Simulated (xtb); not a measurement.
xtb input (GFN2-xTB):

```bash
xtb mol.xyz --gfn 2 --ohess tight --chrg 1 --uhf 1
```
mol.xyz:
```
5

C     -0.01472458    -0.02132026    -0.13697594
Cl    -0.03913211     0.02166039     1.62561773
H     -0.03036827     1.06171510    -0.48895934
H      0.90610793    -0.50687901    -0.49389179
H     -0.89936804    -0.54935035    -0.49295952
```

Output:

```
-----------------------------------------------------------
     |                   =====================                   |
     |                           x T B                           |
     |                   =====================                   |
     |                         S. Grimme                         |
     |          Mulliken Center for Theoretical Chemistry        |
     |                    University of Bonn                     |
      -----------------------------------------------------------

   xtb is free software: you can redistribute it and/or modify it under
   the terms of the GNU Lesser General Public License as published by
   the Free Software Foundation, either version 3 of the License, or
   (at your option) any later version.

   xtb is distributed in the hope that it will be useful,
   but WITHOUT ANY WARRANTY; without even the implied warranty of
   MERCHANTABILITY or FITNESS FOR A PARTICULAR PURPOSE.  See the
   GNU Lesser General Public License for more details.

   Cite this work as:
   * C. Bannwarth, E. Caldeweyher, S. Ehlert, A. Hansen, P. Pracht,
     J. Seibert, S. Spicher, S. Grimme, WIREs Comput. Mol. Sci., 2020, 11,
     e01493. DOI: 10.1002/wcms.1493

   for GFN2-xTB:
   * C. Bannwarth, S. Ehlert and S. Grimme., J. Chem. Theory Comput., 2019,
     15, 1652-1671. DOI: 10.1021/acs.jctc.8b01176
   for GFN1-xTB:
   * S. Grimme, C. Bannwarth, P. Shushkov, J. Chem. Theory Comput., 2017,
     13, 1989-2009. DOI: 10.1021/acs.jctc.7b00118
   for GFN0-xTB:
   * P. Pracht, E. Caldeweyher, S. Ehlert, S. Grimme, ChemRxiv, 2019, preprint.
     DOI: 10.26434/chemrxiv.8326202.v1
   for GFN-FF:
   * S. Spicher and S. Grimme, Angew. Chem. Int. Ed., 2020, 59, 15665-15673.
     DOI: 10.1002/anie.202004239

   for ALPB and GBSA implicit solvation:
   * S. Ehlert, M. Stahn, S. Spicher, S. Grimme, J. Chem. Theory Comput.,
     2021, 17, 4250-4261. DOI: 10.1021/acs.jctc.1c00471

   for ddCOSMO and CPCM-X implicit solvation:
   * M. Stahn, S. Ehlert, S. Grimme, J. Phys. Chem. A,
     2023, XX, XXXX-XXXX. DOI: 10.1021/acs.jpca.3c04382

   for DFT-D4:
   * E. Caldeweyher, C. Bannwarth and S. Grimme, J. Chem. Phys., 2017,
     147, 034112. DOI: 10.1063/1.4993215
   * E. Caldeweyher, S. Ehlert, A. Hansen, H. Neugebauer, S. Spicher,
     C. Bannwarth and S. Grimme, J. Chem. Phys., 2019, 150, 154122.
     DOI: 10.1063/1.5090222
   * E. Caldeweyher, J.-M. Mewes, S. Ehlert and S. Grimme, Phys. Chem. Chem. Phys.
     2020, 22, 8499-8512. DOI: 10.1039/D0CP00502A

   for sTDA-xTB:
   * S. Grimme and C. Bannwarth, J. Chem. Phys., 2016, 145, 054103.
     DOI: 10.1063/1.4959605

   in the mass-spec context:
   * V. Asgeirsson, C. Bauer and S. Grimme, Chem. Sci., 2017, 8, 4879.
[...]
                xx          xy          yy          xz          yz          zz
 q only:       -1.396      -0.001      -1.399      -0.064       0.026       2.794
  q+dip:       -2.027      -0.001      -2.032      -0.102       0.037       4.060
   full:       -2.253      -0.001      -2.247      -0.109       0.041       4.501

           -------------------------------------------------
          |                Geometry Summary                 |
           -------------------------------------------------

      molecular mass/u    :       50.4874957
   center of mass at/Å    :       -0.0259789       0.0075722       1.0751216
  moments of inertia/u·Å² :        0.3234920E+01   0.3621601E+02   0.3621862E+02
rotational constants/cm⁻¹ :        0.5211144E+01   0.4654746E+00   0.4654411E+00

 * 4 selected distances

     #   Z          #   Z                                           value/Å
     1   6 C        2  17 Cl                                      1.7240357 (max)
     1   6 C        3   1 H                                       1.1032114
     1   6 C        4   1 H                                       1.1027798
     1   6 C        5   1 H                                       1.1027316 (min)

 * 2 distinct bonds (by element types)

   Z      Z             #   av. dist./Å        max./Å        min./Å
   1 H    6 C           3     1.1029076     1.1032114     1.1027316
   6 C   17 Cl          1     1.7240357     1.7240357     1.7240357

           -------------------------------------------------
          |               Frequency Printout                |
           -------------------------------------------------
 projected vibrational frequencies (cm⁻¹)
eigval :       -0.00    -0.00     0.00     0.00     0.00     0.00
eigval :      709.20   709.94   772.01  1024.18  1024.37  1266.00
eigval :     2829.77  2833.47  2861.91
 reduced masses (amu)
   1: 20.27   2: 24.57   3: 29.51   4: 29.74   5:  9.52   6:  2.54   7:  3.64   8:  3.64
   9: 17.99  10:  1.27  11:  1.27  12:  2.44  13:  1.91  14:  1.91  15:  1.24
 IR intensities (km·mol⁻¹)
   1: 12.40   2: 17.02   3: 10.10   4: 12.48   5: 20.56   6:  4.06   7:235.96   8:234.62
   9:  8.76  10: 82.08  11: 83.46  12:100.99  13:154.34  14:157.36  15:115.38
 Raman intensities (Ä⁴*amu⁻¹)
   1:  0.00   2:  0.00   3:  0.00   4:  0.00   5:  0.00   6:  0.00   7:  0.00   8:  0.00
   9:  0.00  10:  0.00  11:  0.00  12:  0.00  13:  0.00  14:  0.00  15:  0.00
 output can be read by thermo (or use thermo option).
 writing <g98.out> molden fake output.
 recommended (thermochemical) frequency scaling factor: 1.0
           -------------------------------------------------
          |             Thermodynamic Functions             |
           -------------------------------------------------

c3v symmetry found (for desy threshold:  0.10E+00) used in thermo

          ...................................................
          :                      SETUP                      :
          :.................................................:
          :  # frequencies                           9      :
          :  # imaginary freq.                       0      :
Note: The following floating-point exceptions are signalling: IEEE_UNDERFLOW_FLAG IEEE_DENORMAL
normal termination of xtb
          :  linear?                             false      :
          :  only rotor calc.                    false      :
          :  symmetry                              c3v      :
          :  rotational number                       3      :
          :  scaling factor                  1.0000000      :
          :  rotor cutoff                   50.0000000 cm⁻¹ :
          :  imag. cutoff                  -20.0000000 cm⁻¹ :
          :.................................................:

    mode    ω/cm⁻¹     T·S(HO)/kcal·mol⁻¹    T·S(FR)/kcal·mol⁻¹   T·S(vib)
   ------------------------------------------------------------------------
   ------------------------------------------------------------------------

   temp. (K)  partition function   enthalpy   heat capacity  entropy
                                   cal/mol     cal/K/mol   cal/K/mol   J/K/mol
 298.15  VIB   1.11                  241.327      3.190      1.022
         ROT  0.166E+04              888.752      2.981     17.714
         INT  0.185E+04             1130.079      6.171     18.736
         TR   0.347E+27             1481.254      4.968     37.664
         TOT                        2611.3331    11.1387    56.4002   235.9784

       T/K    H(0)-H(T)+PV         H(T)/Eh          T*S/Eh         G(T)/Eh
   ------------------------------------------------------------------------
    298.15    0.416142E-02    0.361260E-01    0.267975E-01    0.932850E-02
   ------------------------------------------------------------------------

         :::::::::::::::::::::::::::::::::::::::::::::::::::::
         ::                  THERMODYNAMIC                  ::
         :::::::::::::::::::::::::::::::::::::::::::::::::::::
         :: total free energy          -7.644532380865 Eh   ::
         ::.................................................::
         :: total energy               -7.653860878057 Eh   ::
         :: zero point energy           0.031964621368 Eh   ::
         :: G(RRHO) w/o ZPVE           -0.022636124176 Eh   ::
         :: G(RRHO) contrib.            0.009328497192 Eh   ::
         :::::::::::::::::::::::::::::::::::::::::::::::::::::

optimized geometry written to: xtbopt.xyz

           -------------------------------------------------
          | TOTAL ENERGY               -7.653860878057 Eh   |
          | TOTAL ENTHALPY             -7.617734832434 Eh   |
          | TOTAL FREE ENERGY          -7.644532380865 Eh   |
          | GRADIENT NORM               0.000358323643 Eh/α |
          | HOMO-LUMO GAP               7.933497975000 eV   |
           -------------------------------------------------

------------------------------------------------------------------------
------------------------------------------------------------------------
 total:
 SCF:
 ANC optimizer:
 analytical hessian:
```
